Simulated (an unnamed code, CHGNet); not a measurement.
**Rock-salt SrTe: properties by level of theory**

Reference values: lattice constant a 6.659 Å (measured, temperature not stated, no zero-point or thermal correction, our sources range from 6.640 to 6.659; as tabulated in Roshan et al. (2021), arXiv:2110.13857).

```tsv
level (code)	equilibrium lattice constant a (Å)	enthalpy of formation (eV/atom)
CHGNet-r²SCAN	6.680	-2.062
LDA (unnamed code)	6.526	-1.786
PBE-D3(BJ) (unnamed code)	(withheld)	(withheld)
```

Q: Some entries are withheld; supply them.

A: 
- PBE-D3(BJ) (unnamed code), equilibrium lattice constant a (Å): 6.615
- PBE-D3(BJ) (unnamed code), enthalpy of formation (eV/atom): -1.768

Machine-learned potentials (CHGNet-r²SCAN) are trained on DFT data: a solid inside that data is no test of them.

The unnamed code's density-functional and Hartree–Fock values are scalar-relativistic unless marked +SOC, with PAW data made under PBE.

The computed numbers hold no vibrational or temperature effects.
